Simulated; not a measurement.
**AlNH3 (quartet): the correlation ladder at distance Al1–H4 along a hydrogen transfer = 2.082 Å, cc-pVTZ**

Aim: climb from Hartree-Fock through coupled cluster and multireference methods for AlNH3 (quartet) at one geometry and basis, and see what each rung misses.

Program: an electronic-structure code, Gaussian basis. Level of theory: cc-pVTZ, core rule «outside noble gas», up to 6 orbitals frozen. These are calculated values, not measurements.

The runs, in order: UHF; CCSD(T) on ROHF; CCSD(T) on UHF; BCCD(T) on ROHF; CCSDT(Q) on ROHF; CCSDT(Q) on UHF; CASSCF and NEVPT2, 5 electrons in 5 orbitals.

5 further runs of the same task are left out: 5 for a known fault of the program.

**1. What is computed**

The geometry derives from fragments relaxed apart (PBE0/def2-TZVP) and kept rigid, so it is no stationary point. A hydrogen atom is moved between rigid fragments.

5 atoms, charge 0, spin multiplicity 4.

Atoms are counted from 1 here; the program's logs count them from 0.

Bond lengths: Al1–H2 1.586 Å, Al1–H3 1.586 Å, H4–N5 1.239 Å. Angles: H2–Al1–H3 120.0°.

Coordinates:

```xyz
5
AlH3N
Al   -1.06826    0.00000    0.00000
H    -1.86118    1.37338    0.00000
H    -1.86118   -1.37338    0.00000
H     1.01374    0.00000    0.00000
N     2.25274    0.00000    0.00000
```

In the tables R marks a restricted open-shell determinant and U an unrestricted one; 'pair' is the active space of 5 electrons in 5 orbitals; energies count from the table's Hartree-Fock row.

**2. UHF**

The input, in.yaml:

```yaml
crystal:
  periodic: [false, false, false]
  atoms:
    - {symbol: Al, position_ang: [-1.068260, 0.000000, 0.000000]}
    - {symbol: H, position_ang: [-1.861184, 1.373384, 0.000000]}
    - {symbol: H, position_ang: [-1.861184, -1.373384, 0.000000]}
    - {symbol: H, position_ang: [1.013740, 0.000000, 0.000000]}
    - {symbol: N, position_ang: [2.252740, 0.000000, 0.000000]}
basis:
  gaussian: {orbitals: cc-pVTZ}
magnetization: {spin_polarized: true, initial_magnetization: 3}
hamiltonian: {xc: hf}
output: {orbitals: {seedname: orbitals}}
```

Started as:

```bash
dft run in.yaml --threads 1 --pin off --events-out ev --progress --plain --max-ram 4096MiB --backend cpu
```

Log:

```text
Functional definition: HF
  name "HF"
  cite "Fock, Z. Phys. 61, 126 (1930) doi:10.1007/BF01340294"
  parent pbe
  exchange = exact_x
  correlation = 0
741 factors; their error is unknown
mean field evaluation 1: about -8107.5779 eV, gradient 9.8e0 eV
mean field evaluation 2: about -8108.4958 eV, gradient 3.6e0 eV
mean field evaluation 4: about -8108.6945 eV, gradient 6.1e-1 eV
mean field evaluation 8: about -8108.7011 eV, gradient 1.1e-1 eV
mean field evaluation 16: about -8108.8028 eV, gradient 9.8e-6 eV
mean field -8108.80282224 eV, -297.9930073734 hartree, gradient 9.8e-6 eV, S^2 3.810567; 0 other end points of the search recorded, 0 dependent functions left out
reference -8108.80282224 eV, -297.9930073734 hartree; 13, 10 occupied and 93, 96 virtual orbitals, 741 factors
Total energy: -8108.80282224 eV, -297.9930073734 hartree
```

Wall time 0.79 s (1 thread of AMD EPYC 7R13, shared host).

From the report: ⟨S²⟩ of the determinant 3.811 (pure quartet: 3.75).

**3. CCSD(T) on ROHF**

Changes to in.yaml since step 2:

```diff
@@ -10,4 +10,4 @@
   gaussian: {orbitals: cc-pVTZ}
-magnetization: {spin_polarized: true, initial_magnetization: 3}
-hamiltonian: {xc: hf}
-output: {orbitals: {seedname: orbitals}}
+magnetization: {spin_polarized: false, initial_magnetization: 3}
+correlation: {method: ccsd_t, electrons: outside_noble_gas}
+output: {forces: true}
```

Started as:

```bash
dft run in.yaml --threads 2 --pin off --events-out ev --progress --plain --max-ram 24576MiB --backend cuda --devices 0, --max-vram 18GiB
```

Log:

```text
Functional definition: HF
  name "HF"
  cite "Fock, Z. Phys. 61, 126 (1930) doi:10.1007/BF01340294"
  parent pbe
  exchange = exact_x
  correlation = 0
624 factors; integrals over basis functions are off by at most 1.9e-3 eV
mean field evaluation 1: about -8107.3533 eV, gradient 1.1e1 eV
mean field evaluation 2: about -8107.3605 eV, gradient 1.1e1 eV
mean field evaluation 4: about -8108.3372 eV, gradient 1.8e0 eV
mean field evaluation 8: about -8108.3748 eV, gradient 1.9e-3 eV
mean field evaluation 16: about -8108.3664 eV, gradient 2.0e-1 eV
mean field evaluation 32: about -8100.4508 eV, gradient 8.5e-4 eV
mean field evaluation 64: about -8106.2351 eV, gradient 7.9e-2 eV
mean field -8108.37484670 eV, -297.9772795625 hartree, gradient 5.5e-6 eV, S^2 3.750000; 1 other end points of the search recorded, 0 dependent functions left out
mean field evaluation 96: about -8108.7960 eV, gradient 6.1e-1 eV
determinant -8108.37484670 eV, -297.9772795625 hartree, with singles and doubles -8115.79922721 eV, -298.2501205135 hartree
determinant -8106.23517995 eV, -297.8986482596 hartree, with singles and doubles -8113.87376872 eV, -298.1793612192 hartree
6 core orbitals not correlated: weight in the atoms' cores, before any rotation towards them, 1.000 or more for the frozen orbitals, at most 0.000 for the correlated occupied ones
reference -8108.37484670 eV, -297.9772795625 hartree; 7, 4 occupied and 93, 96 virtual orbitals, 624 factors
second order -6.05373247 eV of doubles, -0.19759855 eV of singles
cycle   1  -7.26331516 eV  change   -6.7e-1 eV  update   2.1e-2
cycle   2  -7.27958471 eV  change   -1.6e-2 eV  update   5.6e-3
cycle   3  -7.28159909 eV  change   -2.0e-3 eV  update   2.2e-3
cycle   4  -7.28280432 eV  change   -1.2e-3 eV  update   7.6e-4
cycle   5  -7.28293717 eV  change   -1.3e-4 eV  update   3.0e-4
cycle   6  -7.28292869 eV  change    8.5e-6 eV  update   1.2e-4
cycle   7  -7.28294412 eV  change   -1.5e-5 eV  update   4.7e-5
cycle   8  -7.28294925 eV  change   -5.1e-6 eV  update   1.9e-5
cycle   9  -7.28294320 eV  change    6.1e-6 eV  update   7.3e-6
cycle  10  -7.28293918 eV  change    4.0e-6 eV  update   2.7e-6
cycle  11  -7.28293880 eV  change    3.8e-7 eV  update   1.2e-6
cycle  12  -7.28293815 eV  change    6.5e-7 eV  update   4.6e-7
perturbative correction -0.19693540 eV, -0.0072372425 hartree
the calculation of the forces begins
Total energy: -8115.85472026 eV, -298.2521598456 hartree
Atom 0 at    -1.068260     0.000000     0.000000 Å, force     0.058900     0.000000     0.000000 eV/Å
Atom 1 at    -1.861184     1.373384     0.000000 Å, force    -0.047403     0.094500    -0.000000 eV/Å
Atom 2 at    -1.861184    -1.373384     0.000000 Å, force    -0.047403    -0.094500    -0.000000 eV/Å
Atom 3 at     1.013740     0.000000     0.000000 Å, force     1.550396    -0.000000     0.000000 eV/Å
Atom 4 at     2.252740     0.000000     0.000000 Å, force    -1.514489    -0.000000     0.000000 eV/Å
Dipole moment:    -0.241058    -0.000000     0.000000 e Å
```

It took 6.5 s on 1 × H100 (card shared with other runs) with 2 threads of AMD EPYC 7R13, shared host; peak host memory 0.99 GiB.

From the report: correlation -7.4799 eV; T1 0.025; largest double amplitude 0.03.

**4. CCSD(T) on UHF**

Changes to in.yaml since step 3:

```diff
@@ -10,3 +10,3 @@
   gaussian: {orbitals: cc-pVTZ}
-magnetization: {spin_polarized: false, initial_magnetization: 3}
+magnetization: {spin_polarized: true, initial_magnetization: 3}
 correlation: {method: ccsd_t, electrons: outside_noble_gas}
```

Same command.

Log:

```text
Functional definition: HF
  name "HF"
  cite "Fock, Z. Phys. 61, 126 (1930) doi:10.1007/BF01340294"
  parent pbe
  exchange = exact_x
  correlation = 0
624 factors; integrals over basis functions are off by at most 1.9e-3 eV
mean field evaluation 1: about -8107.6726 eV, gradient 9.8e0 eV
mean field evaluation 2: about -8107.6796 eV, gradient 9.8e0 eV
mean field evaluation 4: about -8108.7716 eV, gradient 1.4e0 eV
mean field evaluation 8: about -8108.8030 eV, gradient 3.1e-3 eV
mean field evaluation 16: about -8108.7937 eV, gradient 2.3e-1 eV
mean field evaluation 32: about -8106.6366 eV, gradient 1.5e-3 eV
mean field -8108.80302028 eV, -297.9930146512 hartree, gradient 7.4e-6 eV, S^2 3.810567; 1 other end points of the search recorded, 0 dependent functions left out
determinant -8108.80302028 eV, -297.9930146512 hartree, with singles and doubles -8115.79118516 eV, -298.2498249738 hartree
determinant -8106.63658160 eV, -297.9133994983 hartree, with singles and doubles -8113.85020634 eV, -298.1784953178 hartree
6 core orbitals not correlated: weight in the atoms' cores, before any rotation towards them, 1.000 or more for the frozen orbitals, at most 0.000 for the correlated occupied ones
reference -8108.80302028 eV, -297.9930146512 hartree; 7, 4 occupied and 93, 96 virtual orbitals, 624 factors
second order -5.75222998 eV of doubles, -0.00000000 eV of singles
cycle   1  -6.84472903 eV  change   -6.7e-1 eV  update   2.2e-2
cycle   2  -6.86052701 eV  change   -1.6e-2 eV  update   6.0e-3
cycle   3  -6.86516927 eV  change   -4.6e-3 eV  update   2.5e-3
cycle   4  -6.86706841 eV  change   -1.9e-3 eV  update   8.7e-4
cycle   5  -6.86746932 eV  change   -4.0e-4 eV  update   3.7e-4
cycle   6  -6.86753869 eV  change   -6.9e-5 eV  update   1.7e-4
cycle   7  -6.86756053 eV  change   -2.2e-5 eV  update   7.1e-5
cycle   8  -6.86755622 eV  change    4.3e-6 eV  update   2.9e-5
cycle   9  -6.86754619 eV  change    1.0e-5 eV  update   1.1e-5
cycle  10  -6.86754577 eV  change    4.2e-7 eV  update   4.2e-6
cycle  11  -6.86754763 eV  change   -1.9e-6 eV  update   1.6e-6
cycle  12  -6.86754819 eV  change   -5.7e-7 eV  update   6.7e-7
perturbative correction -0.18494400 eV, -0.0067965668 hartree
the calculation of the forces begins
Total energy: -8115.85551247 eV, -298.2521889590 hartree
Atom 0 at    -1.068260     0.000000     0.000000 Å, force     0.055135     0.000000    -0.000000 eV/Å
Atom 1 at    -1.861184     1.373384     0.000000 Å, force    -0.046878     0.093783     0.000000 eV/Å
Atom 2 at    -1.861184    -1.373384     0.000000 Å, force    -0.046878    -0.093783     0.000000 eV/Å
Atom 3 at     1.013740     0.000000     0.000000 Å, force     1.566781    -0.000000     0.000000 eV/Å
Atom 4 at     2.252740     0.000000     0.000000 Å, force    -1.528161    -0.000000    -0.000000 eV/Å
Dipole moment:    -0.241494    -0.000000    -0.000000 e Å
```

Run time: 10 s. Hardware: 1 × H100 (card shared with other runs) with 2 threads of AMD EPYC 7R13, shared host; peak host memory 1 GiB.

From the report: ⟨S²⟩ of the determinant 3.811 (pure quartet: 3.75); correlation -7.0525 eV; T1 0.019; largest double amplitude 0.03.

**5. BCCD(T) on ROHF**

Changes to in.yaml since step 4:

```diff
@@ -10,4 +10,3 @@
   gaussian: {orbitals: cc-pVTZ}
-magnetization: {spin_polarized: true, initial_magnetization: 3}
-correlation: {method: ccsd_t, electrons: outside_noble_gas}
-output: {forces: true}
+magnetization: {spin_polarized: false, initial_magnetization: 3}
+correlation: {method: bccd_t, electrons: outside_noble_gas}
```

Same command.

Log:

```text
Functional definition: HF
  name "HF"
  cite "Fock, Z. Phys. 61, 126 (1930) doi:10.1007/BF01340294"
  parent pbe
  exchange = exact_x
  correlation = 0
624 factors; integrals over basis functions are off by at most 1.9e-3 eV
mean field evaluation 1: about -8107.3533 eV, gradient 1.1e1 eV
mean field evaluation 2: about -8107.3605 eV, gradient 1.1e1 eV
mean field evaluation 4: about -8108.3372 eV, gradient 1.8e0 eV
mean field evaluation 8: about -8108.3748 eV, gradient 1.9e-3 eV
mean field evaluation 16: about -8108.3664 eV, gradient 2.0e-1 eV
mean field evaluation 32: about -8100.4508 eV, gradient 8.5e-4 eV
mean field evaluation 64: about -8106.2351 eV, gradient 7.9e-2 eV
mean field -8108.37484670 eV, -297.9772795625 hartree, gradient 5.5e-6 eV, S^2 3.750000; 1 other end points of the search recorded, 0 dependent functions left out
mean field evaluation 96: about -8108.7960 eV, gradient 6.1e-1 eV
determinant -8108.37484670 eV, -297.9772795625 hartree, with singles and doubles -8115.79922721 eV, -298.2501205135 hartree
determinant -8106.23517995 eV, -297.8986482596 hartree, with singles and doubles -8113.87376872 eV, -298.1793612192 hartree
6 core orbitals not correlated: weight in the atoms' cores, before any rotation towards them, 1.000 or more for the frozen orbitals, at most 0.000 for the correlated occupied ones
reference -8108.37484670 eV, -297.9772795625 hartree; 7, 4 occupied and 93, 96 virtual orbitals, 624 factors
second order -6.05373247 eV of doubles, -0.19759855 eV of singles
cycle   1  -7.26951724 eV  change   -6.7e-1 eV  update   2.3e-2
cycle   2  -7.28388838 eV  change   -1.4e-2 eV  update   6.6e-3
cycle   3  -7.28332431 eV  change    5.6e-4 eV  update   2.9e-3
cycle   4  -7.28361518 eV  change   -2.9e-4 eV  update   1.2e-3
cycle   5  -7.28344274 eV  change    1.7e-4 eV  update   5.6e-4
cycle   6  -7.28319744 eV  change    2.5e-4 eV  update   2.4e-4
cycle   7  -7.28321955 eV  change   -2.2e-5 eV  update   1.1e-4
cycle   8  -7.28321799 eV  change    1.6e-6 eV  update   4.9e-5
cycle   9  -7.28320470 eV  change    1.3e-5 eV  update   2.0e-5
cycle  10  -7.28320317 eV  change    1.5e-6 eV  update   7.8e-6
perturbative correction -0.19563577 eV, -0.0071894821 hartree
Total energy: -8115.85368565 eV, -298.2521218243 hartree
```

Wall time 8 s (1 × H100 (card shared with other runs) with 2 threads of AMD EPYC 7R13, shared host); peak host memory 0.82 GiB.

From the report: correlation -7.4788 eV; largest double amplitude 0.03.

[end of part 1 of 2]
